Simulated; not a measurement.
**OF+ (singlet): RKS PBE0, RPA-PBE over a scan of the distance O1–F2, 6-31G**

Aim: run OF+ (singlet) with these functionals over a scan of the distance O1–F2, and hold them against the top wave-function level at the same points.

The runs use an electronic-structure code, Gaussian basis; 6-31G, all electrons in the functionals, frozen cores in the correlation of double hybrids and RPA.

To be run: RKS PBE0, RPA-PBE, at 0.966 Å; 1.099 Å; 1.208 Å; 1.331 Å; 1.466 Å; 1.703 Å; 1.941 Å; 2.283 Å; 2.685 Å; 3.204 Å; 4.202 Å.

34 further runs of the same task are left out: 6 for a known fault of the program, 25 that didn't finish, 3 set aside as unsound or not needed. Runs told in other sessions of the task aren't counted.

### 1 What is computed

The geometry derives from a PBE0/def2-TZVP stationary point (not a proven minimum). One bond is set to the value named and the two fragments are kept rigid.

2 atoms, charge 1, spin multiplicity 1.

Atoms are counted from 1 here; the program's logs count them from 0.

Bond lengths: O1–F2 1.208 Å.

No dispersion term is added.

The geometry shown and the zero of energy belong to the point 1.208 Å. The yardstick, FCI, and other wave-function levels (R restricted, U unrestricted, valence and pair active spaces) come from earlier runs.

### 2 RKS PBE0, 0.966 Å

File in.yaml:

```yaml
crystal:
  periodic: [false, false, false]
  atoms:
    - {symbol: O, position_ang: [0.000000, 0.000000, 0.000000]}
    - {symbol: F, position_ang: [0.000000, 0.000000, 0.966000]}
basis:
  gaussian: {orbitals: 6-31G}
total_charge: 1
hamiltonian: {xc: {name: PBE0}}
```

On the command line:

```console
> dft run in.yaml --threads 1 --pin off --events-out ev --progress --plain --max-ram 2393MiB
```

The program printed:

```text
Functional definition: PBE0
  name "PBE0"
  cite "Adamo & Barone, J. Chem. Phys. 110, 6158 (1999) doi:10.1063/1.478522"
  cite "Perdew, Burke & Ernzerhof, Phys. Rev. Lett. 77, 3865 (1996) doi:10.1103/PhysRevLett.77.3865"
  parent pbe
  parameter a = 0.25
  parameter kappa = 0.804
  parameter beta = 0.06672455060314922
  exchange = (1 - a)*pbe_x(kappa = kappa, mu = beta*pi^2/3) + a*exact_x
  correlation = pbe_c(beta = beta)
156 factors; integrals over basis functions are off by at most 1.2e-4 eV
mean field evaluation 1: about -4730.2852 eV, gradient 2.9e1 eV
mean field evaluation 2: about -4731.0504 eV, gradient 2.0e1 eV
mean field evaluation 4: about -4731.6167 eV, gradient 8.1e-1 eV
mean field evaluation 8: about -4731.5875 eV, gradient 3.4e-3 eV
mean field -4731.58748141 eV, -173.8826327565 hartree, gradient 5.6e-5 eV, S^2 0.000000; 0 other end points of the search recorded, 0 dependent functions left out
reference -4731.58748647 eV, -173.8826329427 hartree; 8, 8 occupied and 10, 10 virtual orbitals, 156 factors
Total energy: -4731.58748647 eV, -173.8826329427 hartree
```

Wall time 0.21 s (1 thread of Arm Neoverse V1, shared host).

### 3 RKS PBE0, 1.099 Å

File in.yaml:

```yaml
crystal:
  periodic: [false, false, false]
  atoms:
    - {symbol: O, position_ang: [0.000000, 0.000000, 0.000000]}
    - {symbol: F, position_ang: [0.000000, 0.000000, 1.099000]}
basis:
  gaussian: {orbitals: 6-31G}
total_charge: 1
hamiltonian: {xc: {name: PBE0}}
```

Launched as before.

The program printed:

```text
Functional definition: PBE0
  name "PBE0"
  cite "Adamo & Barone, J. Chem. Phys. 110, 6158 (1999) doi:10.1063/1.478522"
  cite "Perdew, Burke & Ernzerhof, Phys. Rev. Lett. 77, 3865 (1996) doi:10.1103/PhysRevLett.77.3865"
  parent pbe
  parameter a = 0.25
  parameter kappa = 0.804
  parameter beta = 0.06672455060314922
  exchange = (1 - a)*pbe_x(kappa = kappa, mu = beta*pi^2/3) + a*exact_x
  correlation = pbe_c(beta = beta)
155 factors; integrals over basis functions are off by at most 1.1e-4 eV
mean field evaluation 1: about -4734.6958 eV, gradient 3.0e1 eV
mean field evaluation 2: about -4733.2643 eV, gradient 4.4e1 eV
mean field evaluation 4: about -4736.0078 eV, gradient 6.1e-1 eV
mean field evaluation 8: about -4735.9913 eV, gradient 2.0e-3 eV
mean field -4735.99126521 eV, -174.0444688263 hartree, gradient 5.6e-5 eV, S^2 0.000000; 0 other end points of the search recorded, 0 dependent functions left out
reference -4735.99127040 eV, -174.0444690170 hartree; 8, 8 occupied and 10, 10 virtual orbitals, 155 factors
Total energy: -4735.99127040 eV, -174.0444690170 hartree
```

It took 0.21 s on 1 thread of Arm Neoverse V1, shared host.

### 4 RKS PBE0, 1.208 Å

File in.yaml:

```yaml
crystal:
  periodic: [false, false, false]
  atoms:
    - {symbol: O, position_ang: [0.000000, 0.000000, 0.000000]}
    - {symbol: F, position_ang: [0.000000, 0.000000, 1.208300]}
basis:
  gaussian: {orbitals: 6-31G}
total_charge: 1
hamiltonian: {xc: {name: PBE0}}
```

The command is unchanged.

The program printed:

```text
Functional definition: PBE0
  name "PBE0"
  cite "Adamo & Barone, J. Chem. Phys. 110, 6158 (1999) doi:10.1063/1.478522"
  cite "Perdew, Burke & Ernzerhof, Phys. Rev. Lett. 77, 3865 (1996) doi:10.1103/PhysRevLett.77.3865"
  parent pbe
  parameter a = 0.25
  parameter kappa = 0.804
  parameter beta = 0.06672455060314922
  exchange = (1 - a)*pbe_x(kappa = kappa, mu = beta*pi^2/3) + a*exact_x
  correlation = pbe_c(beta = beta)
155 factors; integrals over basis functions are off by at most 1.1e-4 eV
mean field evaluation 1: about -4735.1946 eV, gradient 3.6e1 eV
mean field evaluation 2: about -4723.4769 eV, gradient 9.4e1 eV
mean field evaluation 4: about -4737.1712 eV, gradient 9.3e-1 eV
mean field evaluation 8: about -4737.1562 eV, gradient 3.6e-3 eV
mean field -4737.15622914 eV, -174.0872804609 hartree, gradient 7.0e-5 eV, S^2 0.000000; 0 other end points of the search recorded, 0 dependent functions left out
reference -4737.15623442 eV, -174.0872806551 hartree; 8, 8 occupied and 10, 10 virtual orbitals, 155 factors
Total energy: -4737.15623442 eV, -174.0872806551 hartree
```

Wall time 0.21 s (1 thread of Arm Neoverse V1, shared host).

### 5 RKS PBE0, 1.331 Å

File in.yaml:

```yaml
crystal:
  periodic: [false, false, false]
  atoms:
    - {symbol: O, position_ang: [0.000000, 0.000000, 0.000000]}
    - {symbol: F, position_ang: [0.000000, 0.000000, 1.331000]}
basis:
  gaussian: {orbitals: 6-31G}
total_charge: 1
hamiltonian: {xc: {name: PBE0}}
```

The command is unchanged.

The program printed:

```text
Functional definition: PBE0
  name "PBE0"
  cite "Adamo & Barone, J. Chem. Phys. 110, 6158 (1999) doi:10.1063/1.478522"
  cite "Perdew, Burke & Ernzerhof, Phys. Rev. Lett. 77, 3865 (1996) doi:10.1103/PhysRevLett.77.3865"
  parent pbe
  parameter a = 0.25
  parameter kappa = 0.804
  parameter beta = 0.06672455060314922
  exchange = (1 - a)*pbe_x(kappa = kappa, mu = beta*pi^2/3) + a*exact_x
  correlation = pbe_c(beta = beta)
153 factors; integrals over basis functions are off by at most 1.2e-4 eV
mean field evaluation 1: about -4733.5862 eV, gradient 4.8e1 eV
mean field evaluation 2: about -4687.7084 eV, gradient 1.6e2 eV
mean field evaluation 4: about -4737.3151 eV, gradient 2.2e0 eV
mean field evaluation 8: about -4737.3048 eV, gradient 1.1e-1 eV
mean field evaluation 16: about -4737.3048 eV, gradient 8.2e-5 eV
mean field -4737.30481647 eV, -174.0927409448 hartree, gradient 8.2e-5 eV, S^2 0.000000; 0 other end points of the search recorded, 0 dependent functions left out
reference -4737.30482186 eV, -174.0927411428 hartree; 8, 8 occupied and 10, 10 virtual orbitals, 153 factors
Total energy: -4737.30482186 eV, -174.0927411428 hartree
```

Wall time 0.21 s (1 thread of Arm Neoverse V1, shared host).

From 1.208 Å: -14.3 kJ/mol.

### 6 RKS PBE0, 1.466 Å

File in.yaml:

```yaml
crystal:
  periodic: [false, false, false]
  atoms:
    - {symbol: O, position_ang: [0.000000, 0.000000, 0.000000]}
    - {symbol: F, position_ang: [0.000000, 0.000000, 1.466000]}
basis:
  gaussian: {orbitals: 6-31G}
total_charge: 1
hamiltonian: {xc: {name: PBE0}}
```

The command is unchanged.

The program printed:

```text
Functional definition: PBE0
  name "PBE0"
  cite "Adamo & Barone, J. Chem. Phys. 110, 6158 (1999) doi:10.1063/1.478522"
  cite "Perdew, Burke & Ernzerhof, Phys. Rev. Lett. 77, 3865 (1996) doi:10.1103/PhysRevLett.77.3865"
  parent pbe
  parameter a = 0.25
  parameter kappa = 0.804
  parameter beta = 0.06672455060314922
  exchange = (1 - a)*pbe_x(kappa = kappa, mu = beta*pi^2/3) + a*exact_x
  correlation = pbe_c(beta = beta)
153 factors; integrals over basis functions are off by at most 1.2e-4 eV
mean field evaluation 1: about -4729.8819 eV, gradient 6.3e1 eV
mean field evaluation 2: about -4642.4544 eV, gradient 1.9e2 eV
mean field evaluation 4: about -4736.6725 eV, gradient 1.0e1 eV
mean field evaluation 8: about -4736.8146 eV, gradient 3.2e-1 eV
mean field evaluation 16: about -4736.8149 eV, gradient 1.5e-4 eV
mean field -4736.81488327 eV, -174.0747362318 hartree, gradient 6.4e-6 eV, S^2 0.000000; 0 other end points of the search recorded, 0 dependent functions left out
reference -4736.81488879 eV, -174.0747364347 hartree; 8, 8 occupied and 10, 10 virtual orbitals, 153 factors
Total energy: -4736.81488879 eV, -174.0747364347 hartree
```

It took 0.24 s on 1 thread of Arm Neoverse V1, shared host.

From 1.208 Å: +32.9 kJ/mol.

### 7 RKS PBE0, 1.703 Å

File in.yaml:

```yaml
crystal:
  periodic: [false, false, false]
  atoms:
    - {symbol: O, position_ang: [0.000000, 0.000000, 0.000000]}
    - {symbol: F, position_ang: [0.000000, 0.000000, 1.703000]}
basis:
  gaussian: {orbitals: 6-31G}
total_charge: 1
hamiltonian: {xc: {name: PBE0}}
```

The command is unchanged.

The program printed:

```text
Functional definition: PBE0
  name "PBE0"
  cite "Adamo & Barone, J. Chem. Phys. 110, 6158 (1999) doi:10.1063/1.478522"
  cite "Perdew, Burke & Ernzerhof, Phys. Rev. Lett. 77, 3865 (1996) doi:10.1103/PhysRevLett.77.3865"
  parent pbe
  parameter a = 0.25
  parameter kappa = 0.804
  parameter beta = 0.06672455060314922
  exchange = (1 - a)*pbe_x(kappa = kappa, mu = beta*pi^2/3) + a*exact_x
  correlation = pbe_c(beta = beta)
150 factors; integrals over basis functions are off by at most 2.0e-4 eV
mean field evaluation 1: about -4720.7705 eV, gradient 8.2e1 eV
mean field evaluation 2: about -4595.4020 eV, gradient 2.1e2 eV
mean field evaluation 4: about -4734.8562 eV, gradient 1.7e1 eV
mean field evaluation 8: about -4735.3705 eV, gradient 1.0e-1 eV
mean field evaluation 16: about -4735.3573 eV, gradient 5.0e-4 eV
mean field -4735.35732424 eV, -174.0211719254 hartree, gradient 1.2e-5 eV, S^2 0.000000; 0 other end points of the search recorded, 0 dependent functions left out
reference -4735.35732998 eV, -174.0211721363 hartree; 8, 8 occupied and 10, 10 virtual orbitals, 150 factors
Total energy: -4735.35732998 eV, -174.0211721363 hartree
```

Wall time 0.24 s (1 thread of Arm Neoverse V1, shared host).

From 1.208 Å: +173.6 kJ/mol.

### 8 RKS PBE0, 1.941 Å

File in.yaml:

```yaml
crystal:
  periodic: [false, false, false]
  atoms:
    - {symbol: O, position_ang: [0.000000, 0.000000, 0.000000]}
    - {symbol: F, position_ang: [0.000000, 0.000000, 1.941000]}
basis:
  gaussian: {orbitals: 6-31G}
total_charge: 1
hamiltonian: {xc: {name: PBE0}}
```

Same command.

The program printed:

```text
Functional definition: PBE0
  name "PBE0"
  cite "Adamo & Barone, J. Chem. Phys. 110, 6158 (1999) doi:10.1063/1.478522"
  cite "Perdew, Burke & Ernzerhof, Phys. Rev. Lett. 77, 3865 (1996) doi:10.1103/PhysRevLett.77.3865"
  parent pbe
  parameter a = 0.25
  parameter kappa = 0.804
  parameter beta = 0.06672455060314922
  exchange = (1 - a)*pbe_x(kappa = kappa, mu = beta*pi^2/3) + a*exact_x
  correlation = pbe_c(beta = beta)
152 factors; integrals over basis functions are off by at most 1.5e-4 eV
mean field evaluation 1: about -4711.3971 eV, gradient 9.3e1 eV
mean field evaluation 2: about -4559.4171 eV, gradient 2.4e2 eV
mean field evaluation 4: about -4723.6285 eV, gradient 6.2e1 eV
mean field evaluation 8: about -4733.7615 eV, gradient 7.9e0 eV
mean field evaluation 16: about -4733.8921 eV, gradient 2.2e-3 eV
mean field -4733.89204377 eV, -173.9673238612 hartree, gradient 7.7e-6 eV, S^2 0.000000; 0 other end points of the search recorded, 0 dependent functions left out
reference -4733.89204956 eV, -173.9673240740 hartree; 8, 8 occupied and 10, 10 virtual orbitals, 152 factors
Total energy: -4733.89204956 eV, -173.9673240740 hartree
```

Run time: 0.24 s. Hardware: 1 thread of Arm Neoverse V1, shared host.

From 1.208 Å: +314.9 kJ/mol.

### 9 RKS PBE0, 2.283 Å

File in.yaml:

```yaml
crystal:
  periodic: [false, false, false]
  atoms:
    - {symbol: O, position_ang: [0.000000, 0.000000, 0.000000]}
    - {symbol: F, position_ang: [0.000000, 0.000000, 2.283000]}
basis:
  gaussian: {orbitals: 6-31G}
total_charge: 1
hamiltonian: {xc: {name: PBE0}}
```

Same command.

The program printed, cut to the lines that bear on the results:

```text
Functional definition: PBE0
  name "PBE0"
  cite "Adamo & Barone, J. Chem. Phys. 110, 6158 (1999) doi:10.1063/1.478522"
  cite "Perdew, Burke & Ernzerhof, Phys. Rev. Lett. 77, 3865 (1996) doi:10.1103/PhysRevLett.77.3865"
  parent pbe
[...]
154 factors; integrals over basis functions are off by at most 2.2e-4 eV
[...]
mean field -4732.53375031 eV, -173.9174074974 hartree, gradient 6.9e-6 eV, S^2 0.000000; 2 other end points of the search recorded, 0 dependent functions left out
reference -4732.53375604 eV, -173.9174077080 hartree; 8, 8 occupied and 10, 10 virtual orbitals, 154 factors
Total energy: -4732.53375604 eV, -173.9174077080 hartree
```

It took 0.36 s on 1 thread of Arm Neoverse V1, shared host.

From 1.208 Å: +446.0 kJ/mol.

### 10 RKS PBE0, 2.685 Å

File in.yaml:

```yaml
crystal:
  periodic: [false, false, false]
  atoms:
    - {symbol: O, position_ang: [0.000000, 0.000000, 0.000000]}
    - {symbol: F, position_ang: [0.000000, 0.000000, 2.685000]}
basis:
  gaussian: {orbitals: 6-31G}
total_charge: 1
hamiltonian: {xc: {name: PBE0}}
```

The command is unchanged.

The program printed, cut to the lines that bear on the results:

```text
Functional definition: PBE0
  name "PBE0"
  cite "Adamo & Barone, J. Chem. Phys. 110, 6158 (1999) doi:10.1063/1.478522"
  cite "Perdew, Burke & Ernzerhof, Phys. Rev. Lett. 77, 3865 (1996) doi:10.1103/PhysRevLett.77.3865"
  parent pbe
[...]
153 factors; integrals over basis functions are off by at most 1.3e-4 eV
[...]
mean field -4731.77566531 eV, -173.8895483873 hartree, gradient 1.7e-5 eV, S^2 0.000000; 5 other end points of the search recorded, 0 dependent functions left out
reference -4731.77567126 eV, -173.8895486059 hartree; 8, 8 occupied and 10, 10 virtual orbitals, 153 factors
Total energy: -4731.77567126 eV, -173.8895486059 hartree
```

Run time: 1.4 s. Hardware: 1 thread of Arm Neoverse V1, shared host.

From 1.208 Å: +519.1 kJ/mol.

### 11 RKS PBE0, 3.204 Å

File in.yaml:

```yaml
crystal:
  periodic: [false, false, false]
  atoms:
    - {symbol: O, position_ang: [0.000000, 0.000000, 0.000000]}
    - {symbol: F, position_ang: [0.000000, 0.000000, 3.204000]}
basis:
  gaussian: {orbitals: 6-31G}
total_charge: 1
hamiltonian: {xc: {name: PBE0}}
```

Launched as before.

The program printed, cut to the lines that bear on the results:

```text
Functional definition: PBE0
  name "PBE0"
  cite "Adamo & Barone, J. Chem. Phys. 110, 6158 (1999) doi:10.1063/1.478522"
  cite "Perdew, Burke & Ernzerhof, Phys. Rev. Lett. 77, 3865 (1996) doi:10.1103/PhysRevLett.77.3865"
  parent pbe
[...]
151 factors; integrals over basis functions are off by at most 1.3e-4 eV
[...]
mean field -4731.39774334 eV, -173.8756600113 hartree, gradient 1.5e-6 eV, S^2 0.000000; 5 other end points of the search recorded, 0 dependent functions left out
reference -4731.39774965 eV, -173.8756602430 hartree; 8, 8 occupied and 10, 10 virtual orbitals, 151 factors
Total energy: -4731.39774965 eV, -173.8756602430 hartree
```

Run time: 1.1 s. Hardware: 1 thread of Arm Neoverse V1, shared host.

From 1.208 Å: +555.6 kJ/mol.

### 12 RKS PBE0, 4.202 Å

File in.yaml:

```yaml
crystal:
  periodic: [false, false, false]
  atoms:
    - {symbol: O, position_ang: [0.000000, 0.000000, 0.000000]}
    - {symbol: F, position_ang: [0.000000, 0.000000, 4.202000]}
basis:
  gaussian: {orbitals: 6-31G}
total_charge: 1
hamiltonian: {xc: {name: PBE0}}
```

The command is unchanged.

The program printed, cut to the lines that bear on the results:

```text
Functional definition: PBE0
  name "PBE0"
  cite "Adamo & Barone, J. Chem. Phys. 110, 6158 (1999) doi:10.1063/1.478522"
  cite "Perdew, Burke & Ernzerhof, Phys. Rev. Lett. 77, 3865 (1996) doi:10.1103/PhysRevLett.77.3865"
  parent pbe
[...]
150 factors; integrals over basis functions are off by at most 1.3e-4 eV
[...]
mean field -4731.33643579 eV, -173.8734070002 hartree, gradient 4.7e-7 eV, S^2 0.000000; 6 other end points of the search recorded, 0 dependent functions left out
reference -4731.33644304 eV, -173.8734072668 hartree; 8, 8 occupied and 10, 10 virtual orbitals, 150 factors
Total energy: -4731.33644304 eV, -173.8734072668 hartree
```

Run time: 1.6 s. Hardware: 1 thread of Arm Neoverse V1, shared host.

From 1.208 Å: +561.5 kJ/mol.

### 13 RPA-PBE, 0.966 Å

File in.yaml:

```yaml
crystal:
  periodic: [false, false, false]
  atoms:
    - {symbol: O, position_ang: [0.000000, 0.000000, 0.000000]}
    - {symbol: F, position_ang: [0.000000, 0.000000, 0.966000]}
basis:
  gaussian: {orbitals: 6-31G}
total_charge: 1
magnetization: {spin_polarized: true, initial_magnetization: 0}
hamiltonian: {xc: {name: PBE}}
correlation: {method: rpa, electrons: outside_noble_gas}
```

Launched as before.

The program printed, cut to the lines that bear on the results:

```text
Functional definition: PBE
  name "PBE"
  cite "Perdew, Burke & Ernzerhof, Phys. Rev. Lett. 77, 3865 (1996) doi:10.1103/PhysRevLett.77.3865"
  parent pbe
[...]
156 factors; integrals over basis functions are off by at most 1.2e-4 eV
[...]
mean field -4733.36038914 eV, -173.9477859141 hartree, gradient 1.7e-6 eV, S^2 1.000491; 7 other end points of the search recorded, 0 dependent functions left out
2 core orbitals not correlated: weight in the atoms' cores, before any rotation towards them, 1.000 or more for the frozen orbitals, at most 0.000 for the correlated occupied ones
reference -4717.52614466 eV, -173.3658881621 hartree; 6, 6 occupied and 10, 10 virtual orbitals, 156 factors
Total energy: -4725.55349327 eV, -173.6608877826 hartree
```

Wall time 1.5 s (1 thread of Arm Neoverse V1, shared host).

From the report: ⟨S²⟩ of the determinant 1.000 (pure singlet: 0.00). The determinant of RPA-PBE (⟨S²⟩ 1.00) is far from a pure spin state, so its energy mixes those of several spin states; that is harmless only where they are near-degenerate.

### 14 RPA-PBE, 1.099 Å

in.yaml, as its differences from that of step 13:

```diff
@@ -4,3 +4,3 @@
     - {symbol: O, position_ang: [0.000000, 0.000000, 0.000000]}
-    - {symbol: F, position_ang: [0.000000, 0.000000, 0.966000]}
+    - {symbol: F, position_ang: [0.000000, 0.000000, 1.099000]}
 basis:
```

Same command.

The program printed, cut to the lines that bear on the results:

```text
Functional definition: PBE
  name "PBE"
  cite "Perdew, Burke & Ernzerhof, Phys. Rev. Lett. 77, 3865 (1996) doi:10.1103/PhysRevLett.77.3865"
  parent pbe
[...]
155 factors; integrals over basis functions are off by at most 1.1e-4 eV
[...]
mean field -4738.07399418 eV, -174.1210077042 hartree, gradient 1.1e-6 eV, S^2 1.000569; 7 other end points of the search recorded, 0 dependent functions left out
2 core orbitals not correlated: weight in the atoms' cores, before any rotation towards them, 1.000 or more for the frozen orbitals, at most 0.000 for the correlated occupied ones
reference -4721.32335497 eV, -173.5054330674 hartree; 6, 6 occupied and 10, 10 virtual orbitals, 155 factors
Total energy: -4730.48287144 eV, -173.8420390889 hartree
```

Run time: 1.4 s. Hardware: 1 thread of Arm Neoverse V1, shared host.

From the report: ⟨S²⟩ of the determinant 1.001 (pure singlet: 0.00). The determinant of RPA-PBE (⟨S²⟩ 1.00) is far from a pure spin state, so its energy mixes those of several spin states; that is harmless only where they are near-degenerate.

### 15 RPA-PBE, 1.208 Å

in.yaml, as its differences from that of step 14:

```diff
@@ -4,3 +4,3 @@
     - {symbol: O, position_ang: [0.000000, 0.000000, 0.000000]}
-    - {symbol: F, position_ang: [0.000000, 0.000000, 1.099000]}
+    - {symbol: F, position_ang: [0.000000, 0.000000, 1.208300]}
 basis:
```

Same command.

The program printed, cut to the lines that bear on the results:

```text
Functional definition: PBE
  name "PBE"
  cite "Perdew, Burke & Ernzerhof, Phys. Rev. Lett. 77, 3865 (1996) doi:10.1103/PhysRevLett.77.3865"
  parent pbe
[...]
155 factors; integrals over basis functions are off by at most 1.1e-4 eV
[...]
mean field -4739.47833533 eV, -174.1726162897 hartree, gradient 1.2e-6 eV, S^2 1.000602; 7 other end points of the search recorded, 0 dependent functions left out
2 core orbitals not correlated: weight in the atoms' cores, before any rotation towards them, 1.000 or more for the frozen orbitals, at most 0.000 for the correlated occupied ones
reference -4721.97651148 eV, -173.5294361262 hartree; 6, 6 occupied and 10, 10 virtual orbitals, 155 factors
Total energy: -4732.08842453 eV, -173.9010420766 hartree
```

Wall time 1.5 s (1 thread of Arm Neoverse V1, shared host).

From the report: ⟨S²⟩ of the determinant 1.001 (pure singlet: 0.00). The determinant of RPA-PBE (⟨S²⟩ 1.00) is far from a pure spin state, so its energy mixes those of several spin states; that is harmless only where they are near-degenerate.

### 16 RPA-PBE, 1.331 Å

in.yaml, as its differences from that of step 15:

```diff
@@ -4,3 +4,3 @@
     - {symbol: O, position_ang: [0.000000, 0.000000, 0.000000]}
-    - {symbol: F, position_ang: [0.000000, 0.000000, 1.208300]}
+    - {symbol: F, position_ang: [0.000000, 0.000000, 1.331000]}
 basis:
```

Same command.

The program printed, cut to the lines that bear on the results:

```text
Functional definition: PBE
  name "PBE"
  cite "Perdew, Burke & Ernzerhof, Phys. Rev. Lett. 77, 3865 (1996) doi:10.1103/PhysRevLett.77.3865"
  parent pbe
[...]
153 factors; integrals over basis functions are off by at most 1.2e-4 eV
[...]
mean field -4739.86611161 eV, -174.1868668052 hartree, gradient 1.8e-6 eV, S^2 1.000618; 9 other end points of the search recorded, 0 dependent functions left out
2 core orbitals not correlated: weight in the atoms' cores, before any rotation towards them, 1.000 or more for the frozen orbitals, at most 0.000 for the correlated occupied ones
reference -4721.60013417 eV, -173.5156045152 hartree; 6, 6 occupied and 10, 10 virtual orbitals, 153 factors
Total energy: -4732.75047665 eV, -173.9253720435 hartree
```

It took 2.4 s on 1 thread of Arm Neoverse V1, shared host.

From the report: ⟨S²⟩ of the determinant 1.001 (pure singlet: 0.00). The determinant of RPA-PBE (⟨S²⟩ 1.00) is far from a pure spin state, so its energy mixes those of several spin states; that is harmless only where they are near-degenerate.

From 1.208 Å: -63.9 kJ/mol.

(Part 1 of 2 ends here.)
